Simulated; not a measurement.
## Li2Se, first-principles data

Li₂Se:
```xyz
3
Lattice="0.0000 2.9927 2.9927 2.9927 0.0000 2.9927 2.9927 2.9927 0.0000" Properties=species:S:1:pos:R:3 pbc="T T T"
Li     1.4963     1.4963     1.4963
Li     4.4890     4.4890     4.4890
Se     0.0000     0.0000     0.0000
```

Space group Fm-3m (No. 225), anti-fluorite; conventional cell a = 5.985 Å, b = 5.985 Å, c = 5.985 Å, α = 90.00°, β = 90.00°, γ = 90.00°.

Method: r²SCAN (plane waves, PAW). The cell and atoms are relaxed at this level. Other levels are named where they apply.

Cell and energy:

Volume per atom: 17.87 Å³
Density: 2.88 g/cm³
Formation energy from the elements (no fitted shifts): -1.43 eV/atom

Electronic structure:

- Band gap: 3.48 eV (indirect)
- Valence-band maximum: at Γ
- Conduction-band minimum: at X (3 equivalent valleys)
- Smallest direct gap on the standard path: 4.10 eV
- Electron effective mass: 0.31, 0.31, 0.60 mₑ (principal values)
- Electron effective mass with spin–orbit coupling: 0.31, 0.31, 0.60 mₑ (principal values)
- Hole effective mass, band 1 of 3 at the edge: 0.85 along [100], 6.3 along [110], 2.0 along [111] (mₑ)
- Hole effective mass, band 2 of 3 at the edge: 0.85 along [100], 0.85 along [110], 2.0 along [111] (mₑ)
- Hole effective mass, band 3 of 3 at the edge: 0.39 along [100], 0.28 along [110], 0.25 along [111] (mₑ)
- Hole effective mass with spin–orbit coupling, band 1 of 2 at the edge: 0.82 along [100], 1.5 along [110], 1.9 along [111] (mₑ)
- Hole effective mass with spin–orbit coupling, band 2 of 2 at the edge: 0.46 along [100], 0.36 along [110], 0.35 along [111] (mₑ)
- HSE06 gap on the r²SCAN cell: 3.82 eV
- Gap with spin–orbit coupling: 3.35 eV

Mechanics:

Bulk modulus (Birch–Murnaghan fit): 353 kbar
Pressure derivative B′: 3.9
Elastic constants (relaxed ions, GPa): C11 = 70.5, C12 = 17.6, C44 = 29.9
Mechanical stability: stable (all eigenvalues of C positive)
Hill bulk and shear moduli: 35.3 and 28.5 GPa
Young's modulus: 67.3 GPa
Poisson's ratio: 0.18
Debye temperature from the elastic constants: 395 K

Dielectric response:

Electronic dielectric constant ε∞ (DFPT): 4.00
Static dielectric constant ε0 (ions relaxed, cell fixed): 7.58
Born charges (a third of the trace): Li +0.96, Se -1.92 e

Phonons:

Highest zone-centre frequency (without LO–TO term): 350 cm⁻¹
Zone-centre stability: no imaginary mode at Γ
Dynamical stability on the path: stable (no imaginary branch)
Zero-point energy: 46.9 meV/atom
Vibrational entropy at 300 K: 25.1 J/(K·mol of atoms)

Charges:

* **Bader charges**: Li +0.88, Se -1.76 e

Measured values beside these (the calculation is for a static lattice, so differences also hold thermal and zero-point effects unless the basis says static lattice):

```tsv
quantity	measured	r²SCAN	basis and source
a (Å)	6.002	5.985	temperature not stated; as given in Syrotyuk, Shved, Condensed Matter Physics (2015), arXiv:1510.06546
ΔH_f (eV/atom)	-1.45	-1.43	room temperature; 298 K; as given in Yubo Zhang, Daniil A. Kitchaev, Julia Yang et al., npj Computational Materials (2018), doi:10.1038/s41524-018-0065-z
```

The r²SCAN relaxation kept the symmetry of its start. The references are the lowest solids computed at this level, not always the standard phases. Spin–orbit coupling is left out wherever it is not named.

Potentials: the later of the program's two PAW sets.
